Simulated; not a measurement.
**B₂SiH (doublet): one geometry, many settings**

Aim: run B₂SiH (doublet) at one geometry under a spread of methods and options, and see what each costs and gives.

Program: an electronic-structure code, Gaussian basis. Level of theory: the settings change from run to run. These are calculated values, not measurements.

19 further runs of the same task are left out: 5 that didn't finish, 14 set aside as unsound or not needed. Runs told in other sessions of the task aren't counted.

### 1 The geometry

The geometry is a PBE0/def2-TZVP stationary point (not a proven minimum) of the parent state, kept for this charge and spin.

4 atoms, charge 0, spin multiplicity 2.

Atoms are counted from 1 here; the program's logs count them from 0.

Bond lengths: B1–Si2 1.995 Å, B1–B3 1.731 Å, Si2–B3 1.946 Å, B3–H4 1.188 Å. Angles: Si2–B1–B3 62.5°, B1–Si2–B3 52.1°, B1–B3–Si2 65.4°, B1–B3–H4 134.1°, Si2–B3–H4 160.5°.

### 2 MP2 on UHF/def2-SVP

The input, in.yaml:

```yaml
crystal:
  periodic: [false, false, false]
  atoms:
    - {symbol: B, position_ang: [0.000000, -1.102278, -0.760213]}
    - {symbol: Si, position_ang: [0.000000, 0.151019, 0.792273]}
    - {symbol: B, position_ang: [0.000000, 0.594686, -1.102049]}
    - {symbol: H, position_ang: [0.000000, 1.236325, -2.101784]}
basis:
  gaussian: {orbitals: def2-SVP, fitting: {mean_field: def2-universal-jkfit}}
magnetization: {spin_polarized: true, initial_magnetization: 1}
correlation: {method: mp2, electrons: valence}
scf: {lower_state_search: off}
```

Run with:

```sh
$ dft run in.yaml --threads 1 --pin off --events-out ev --progress --plain --max-ram 2393MiB
```

What it wrote:

```text
Functional definition: HF
  name "HF"
  cite "Fock, Z. Phys. 61, 126 (1930) doi:10.1007/BF01340294"
  parent pbe
  exchange = exact_x
  correlation = 0
these checks for a lower state are left out or cut short: stability, starts, cluster_reference, orbital_swaps, neighbouring_geometries, increment
296 factors; integrals over basis functions are off by at most 2.4e-1 eV
mean field evaluation 1: about -9211.1935 eV, gradient 9.5e0 eV
mean field evaluation 2: about -9212.0885 eV, gradient 4.1e0 eV
mean field evaluation 4: about -9212.3112 eV, gradient 6.0e-1 eV
mean field evaluation 8: about -9212.3218 eV, gradient 3.4e-1 eV
mean field -9212.82503812 eV, -338.5650754738 hartree, gradient 2.6e-6 eV, S^2 1.542591; 0 other end points of the search recorded, 0 dependent functions left out
7 core orbitals not correlated: weight in the atoms' cores, before any rotation towards them, 1.000 or more for the frozen orbitals, at most 0.000 for the correlated occupied ones
reference -9212.82503812 eV, -338.5650754738 hartree; 6, 5 occupied and 38, 39 virtual orbitals, 296 factors
second order -5.81045505 eV of doubles, -0.00000000 eV of singles
Total energy: -9218.63549317 eV, -338.7786057586 hartree
Checks for a lower state left out: stability, starts, cluster_reference, orbital_swaps, neighbouring_geometries, increment
```

Wall time 0.31 s (1 thread of Arm Neoverse V2, shared host).

From the report: ⟨S²⟩ of the determinant 1.543 (pure doublet: 0.75). The determinant of MP2 (⟨S²⟩ 1.54) is far from a pure spin state, so its energy mixes those of several spin states; that is harmless only where they are near-degenerate.

### 3 CASCI(9,7)/6-31G

The input, in.yaml:

```yaml
crystal:
  periodic: [false, false, false]
  atoms:
    - {symbol: B, position_ang: [0.000000, -1.102278, -0.760213]}
    - {symbol: Si, position_ang: [0.000000, 0.151019, 0.792273]}
    - {symbol: B, position_ang: [0.000000, 0.594686, -1.102049]}
    - {symbol: H, position_ang: [0.000000, 1.236325, -2.101784]}
basis:
  gaussian: {orbitals: 6-31G}
magnetization: {spin_polarized: false, initial_magnetization: 1}
correlation: {active_space: {window: {electrons: 9, orbitals: 7}, fixed_orbitals: true}}
output: {forces: true}
```

Launched as before.

What it wrote:

```text
Functional definition: HF
  name "HF"
  cite "Fock, Z. Phys. 61, 126 (1930) doi:10.1007/BF01340294"
  parent pbe
  exchange = exact_x
  correlation = 0
424 factors; integrals over basis functions are off by at most 2.5e-4 eV
mean field evaluation 1: about -9213.2684 eV, gradient 1.0e1 eV
mean field evaluation 2: about -9213.3430 eV, gradient 1.0e1 eV
mean field evaluation 4: about -9214.0432 eV, gradient 3.1e0 eV
mean field evaluation 8: about -9214.1159 eV, gradient 3.8e-1 eV
mean field evaluation 16: about -9214.1253 eV, gradient 2.4e-4 eV
mean field evaluation 32: about -9213.6266 eV, gradient 1.4e0 eV
mean field evaluation 64: about -9214.1233 eV, gradient 1.4e-1 eV
mean field evaluation 96: about -9212.5500 eV, gradient 1.1e1 eV
mean field -9214.12525689 eV, -338.6128576321 hartree, gradient 7.7e-6 eV, S^2 0.750000; 10 other end points of the search recorded, 0 dependent functions left out
reference -9214.12525689 eV, -338.6128576321 hartree; 13, 12 occupied and 20, 21 virtual orbitals, 424 factors
state -9215.51073975 eV, -338.6637731882 hartree
the calculation of the forces begins
Total energy: -9215.51073975 eV, -338.6637731882 hartree
Atom 0 at     0.000000    -1.102278    -0.760213 Å, force    -0.000000     2.017070     1.007928 eV/Å
Atom 1 at     0.000000     0.151019     0.792273 Å, force     0.000000    -0.983425     0.145512 eV/Å
Atom 2 at     0.000000     0.594686    -1.102049 Å, force     0.000000    -1.260848    -1.736973 eV/Å
Atom 3 at     0.000000     1.236325    -2.101784 Å, force     0.000000     0.227203     0.583533 eV/Å
Dipole moment:     0.000000     0.110291     0.052289 e Å
```

Wall time 0.97 s (1 thread of Arm Neoverse V2, shared host).

From the report: 365 determinants; active occupations 2.00, 1.95, 1.94, 1.90, 1.01, 0.13, 0.07.

### 4 CCSD on UHF/6-31++G**

The input, in.yaml:

```yaml
crystal:
  periodic: [false, false, false]
  atoms:
    - {symbol: B, position_ang: [0.000000, -1.102278, -0.760213]}
    - {symbol: Si, position_ang: [0.000000, 0.151019, 0.792273]}
    - {symbol: B, position_ang: [0.000000, 0.594686, -1.102049]}
    - {symbol: H, position_ang: [0.000000, 1.236325, -2.101784]}
basis:
  gaussian: {orbitals: "6-31++G**"}
magnetization: {spin_polarized: true, initial_magnetization: 1}
correlation: {method: ccsd, electrons: outside_noble_gas}
scf: {lower_state_search: off}
```

Launched as before.

What it wrote:

```text
Functional definition: HF
  name "HF"
  cite "Fock, Z. Phys. 61, 126 (1930) doi:10.1007/BF01340294"
  parent pbe
  exchange = exact_x
  correlation = 0
these checks for a lower state are left out or cut short: stability, starts, cluster_reference, orbital_swaps, neighbouring_geometries, increment
578 factors; integrals over basis functions are off by at most 1.1e-3 eV
mean field evaluation 1: about -9213.9453 eV, gradient 1.3e1 eV
mean field evaluation 2: about -9214.0064 eV, gradient 1.3e1 eV
mean field evaluation 4: about -9215.4908 eV, gradient 2.1e0 eV
mean field evaluation 8: about -9215.5693 eV, gradient 4.0e-1 eV
mean field evaluation 16: about -9216.0383 eV, gradient 3.0e-2 eV
mean field -9216.03831437 eV, -338.6831611979 hartree, gradient 6.4e-6 eV, S^2 1.513521; 0 other end points of the search recorded, 0 dependent functions left out
7 core orbitals not correlated: weight in the atoms' cores, before any rotation towards them, 1.000 or more for the frozen orbitals, at most 0.000 for the correlated occupied ones
reference -9216.03831437 eV, -338.6831611979 hartree; 6, 5 occupied and 54, 55 virtual orbitals, 578 factors
second order -5.84044430 eV of doubles, -0.00000000 eV of singles
cycle   1  -6.28170434 eV  change   -4.4e-1 eV  update   1.1e-1
cycle   2  -6.67388118 eV  change   -3.9e-1 eV  update   5.7e-2
cycle   3  -6.82748842 eV  change   -1.5e-1 eV  update   4.4e-2
cycle   4  -6.91812519 eV  change   -9.1e-2 eV  update   2.9e-2
cycle   5  -6.96533439 eV  change   -4.7e-2 eV  update   1.7e-2
cycle   6  -6.99674297 eV  change   -3.1e-2 eV  update   9.5e-3
cycle   7  -7.00896961 eV  change   -1.2e-2 eV  update   5.2e-3
cycle   8  -7.01272162 eV  change   -3.8e-3 eV  update   2.9e-3
cycle   9  -7.01300978 eV  change   -2.9e-4 eV  update   2.0e-3
cycle  10  -7.01430800 eV  change   -1.3e-3 eV  update   1.6e-3
cycle  11  -7.01506414 eV  change   -7.6e-4 eV  update   1.2e-3
cycle  12  -7.01492962 eV  change    1.3e-4 eV  update   6.8e-4
cycle  13  -7.01507583 eV  change   -1.5e-4 eV  update   3.2e-4
cycle  14  -7.01504600 eV  change    3.0e-5 eV  update   1.4e-4
cycle  15  -7.01513493 eV  change   -8.9e-5 eV  update   7.2e-5
cycle  16  -7.01512128 eV  change    1.4e-5 eV  update   3.7e-5
cycle  17  -7.01509799 eV  change    2.3e-5 eV  update   2.0e-5
cycle  18  -7.01507318 eV  change    2.5e-5 eV  update   1.2e-5
cycle  19  -7.01506826 eV  change    4.9e-6 eV  update   5.9e-6
Total energy: -9223.05338263 eV, -338.9409602016 hartree
Checks for a lower state left out: stability, starts, cluster_reference, orbital_swaps, neighbouring_geometries, increment
```

Run time: 2.2 s. Hardware: 1 thread of Arm Neoverse V2, shared host.

From the report: ⟨S²⟩ of the determinant 1.514 (pure doublet: 0.75); correlation -7.0151 eV; T1 0.085; largest double amplitude 0.07. The determinant of CCSD (⟨S²⟩ 1.51) is far from a pure spin state, so its energy mixes those of several spin states; that is harmless only where they are near-degenerate.

### 5 HF (ROHF)/cc-pVDZ

in.yaml: that of step 4 with these lines changed.

```diff
@@ -8,5 +8,5 @@
 basis:
-  gaussian: {orbitals: "6-31++G**"}
-magnetization: {spin_polarized: true, initial_magnetization: 1}
-correlation: {method: ccsd, electrons: outside_noble_gas}
-scf: {lower_state_search: off}
+  gaussian: {orbitals: cc-pVDZ}
+magnetization: {spin_polarized: false, initial_magnetization: 1}
+hamiltonian: {xc: hf}
+output: {forces: true, orbitals: {seedname: orbitals}}
```

Launched as before.

What it wrote:

```text
Functional definition: HF
  name "HF"
  cite "Fock, Z. Phys. 61, 126 (1930) doi:10.1007/BF01340294"
  parent pbe
  exchange = exact_x
  correlation = 0
493 factors; integrals over basis functions are off by at most 9.0e-4 eV
mean field evaluation 1: about -9214.9374 eV, gradient 1.2e1 eV
mean field evaluation 2: about -9215.0435 eV, gradient 1.2e1 eV
mean field evaluation 4: about -9215.9089 eV, gradient 2.3e0 eV
mean field evaluation 8: about -9215.9589 eV, gradient 3.9e-1 eV
mean field evaluation 16: about -9215.9679 eV, gradient 1.1e-4 eV
mean field evaluation 32: about -9215.8758 eV, gradient 6.3e-1 eV
mean field evaluation 64: about -9215.9438 eV, gradient 3.1e-1 eV
mean field evaluation 96: about -9215.2181 eV, gradient 1.2e0 eV
mean field evaluation 128: about -9215.4321 eV, gradient 3.1e-1 eV
mean field evaluation 160: about -9215.2218 eV, gradient 2.6e-5 eV
mean field evaluation 192: about -9215.9679 eV, gradient 7.4e-4 eV
mean field -9215.96788004 eV, -338.6805727841 hartree, gradient 2.1e-5 eV, S^2 0.750000; 5 other end points of the search recorded, 0 dependent functions left out
the calculation of the forces begins
reference -9215.96788004 eV, -338.6805727841 hartree; 13, 12 occupied and 38, 39 virtual orbitals, 493 factors
Total energy: -9215.96788004 eV, -338.6805727841 hartree
Atom 0 at     0.000000    -1.102278    -0.760213 Å, force    -0.000000     2.459690     1.855523 eV/Å
Atom 1 at     0.000000     0.151019     0.792273 Å, force     0.000000    -1.678407    -0.890063 eV/Å
Atom 2 at     0.000000     0.594686    -1.102049 Å, force     0.000000    -1.069190    -1.164019 eV/Å
Atom 3 at     0.000000     1.236325    -2.101784 Å, force    -0.000000     0.287907     0.198559 eV/Å
Dipole moment:    -0.000000     0.084301     0.013744 e Å
```

Wall time 1.3 s (1 thread of Arm Neoverse V2, shared host).

### 6 CCSD on UHF/STO-3G

The input, in.yaml:

```yaml
crystal:
  periodic: [false, false, false]
  atoms:
    - {symbol: B, position_ang: [0.000000, -1.102278, -0.760213]}
    - {symbol: Si, position_ang: [0.000000, 0.151019, 0.792273]}
    - {symbol: B, position_ang: [0.000000, 0.594686, -1.102049]}
    - {symbol: H, position_ang: [0.000000, 1.236325, -2.101784]}
basis:
  gaussian: {orbitals: STO-3G}
magnetization: {spin_polarized: true, initial_magnetization: 1}
hamiltonian: {pseudopotentials: {relativity: none}}
correlation: {method: ccsd, electrons: all}
scf: {omitted_lower_state_checks: [cluster_reference]}
```

Launched as before.

What it wrote:

```text
Functional definition: HF
  name "HF"
  cite "Fock, Z. Phys. 61, 126 (1930) doi:10.1007/BF01340294"
  parent pbe
  exchange = exact_x
  correlation = 0
these checks for a lower state are left out or cut short: cluster_reference
239 factors; integrals over basis functions are off by at most 1.7e-4 eV
mean field evaluation 1: about -9104.9575 eV, gradient 7.6e0 eV
mean field evaluation 2: about -9104.9785 eV, gradient 7.5e0 eV
mean field evaluation 4: about -9105.7992 eV, gradient 1.5e0 eV
mean field evaluation 8: about -9105.8695 eV, gradient 6.4e-1 eV
mean field evaluation 16: about -9106.6090 eV, gradient 4.5e-5 eV
mean field evaluation 32: about -9106.4656 eV, gradient 1.6e0 eV
mean field evaluation 64: about -9106.1644 eV, gradient 1.0e0 eV
mean field evaluation 96: about -9106.2920 eV, gradient 2.8e-1 eV
mean field evaluation 128: about -9106.5956 eV, gradient 3.7e-1 eV
mean field evaluation 160: about -9106.5849 eV, gradient 7.6e-1 eV
mean field evaluation 192: about -9105.6513 eV, gradient 2.9e0 eV
mean field evaluation 224: about -9105.8089 eV, gradient 2.9e-1 eV
mean field -9106.64151545 eV, -334.6629029893 hartree, gradient 2.9e-6 eV, S^2 1.734780; 20 other end points of the search recorded, 0 dependent functions left out
reference -9106.64151545 eV, -334.6629029893 hartree; 13, 12 occupied and 7, 8 virtual orbitals, 239 factors
second order -3.08154275 eV of doubles, -0.00000000 eV of singles
cycle   1  -3.54856748 eV  change   -4.7e-1 eV  update   1.2e-1
cycle   2  -4.03190331 eV  change   -4.8e-1 eV  update   7.7e-2
cycle   3  -4.22002256 eV  change   -1.9e-1 eV  update   6.1e-2
cycle   4  -4.38951463 eV  change   -1.7e-1 eV  update   5.0e-2
cycle   5  -4.55200405 eV  change   -1.6e-1 eV  update   3.7e-2
cycle   6  -4.60676621 eV  change   -5.5e-2 eV  update   2.3e-2
cycle   7  -4.65668264 eV  change   -5.0e-2 eV  update   1.6e-2
cycle   8  -4.68385573 eV  change   -2.7e-2 eV  update   1.1e-2
cycle   9  -4.69269422 eV  change   -8.8e-3 eV  update   8.2e-3
cycle  10  -4.71460665 eV  change   -2.2e-2 eV  update   5.7e-3
cycle  11  -4.71172516 eV  change    2.9e-3 eV  update   3.8e-3
cycle  12  -4.71573170 eV  change   -4.0e-3 eV  update   2.7e-3
cycle  13  -4.71471110 eV  change    1.0e-3 eV  update   2.1e-3
cycle  14  -4.71591386 eV  change   -1.2e-3 eV  update   1.4e-3
cycle  15  -4.71551789 eV  change    4.0e-4 eV  update   8.6e-4
cycle  16  -4.71622453 eV  change   -7.1e-4 eV  update   4.8e-4
cycle  17  -4.71623872 eV  change   -1.4e-5 eV  update   2.3e-4
cycle  18  -4.71625000 eV  change   -1.1e-5 eV  update   1.3e-4
cycle  19  -4.71625544 eV  change   -5.4e-6 eV  update   8.1e-5
cycle  20  -4.71623098 eV  change    2.4e-5 eV  update   4.8e-5
cycle  21  -4.71625867 eV  change   -2.8e-5 eV  update   2.9e-5
cycle  22  -4.71625495 eV  change    3.7e-6 eV  update   1.5e-5
WARN: the results are in doubt because among natural orbitals full CI differs from the method by -0.163 eV
Total energy: -9111.35777040 eV, -334.8362221621 hartree
In doubt: among natural orbitals full CI differs from the method by -0.163 eV
Checks for a lower state left out: cluster_reference
```

It took 1.3 s on 1 thread of Arm Neoverse V2, shared host.

From the report: ⟨S²⟩ of the determinant 1.735 (pure doublet: 0.75); correlation -4.7163 eV; T1 0.131; largest double amplitude 0.14. The determinant of CCSD (⟨S²⟩ 1.73) is far from a pure spin state, so its energy mixes those of several spin states; that is harmless only where they are near-degenerate. The program marks this result as in doubt; its last lines say why.

[end of part 1 of 2]
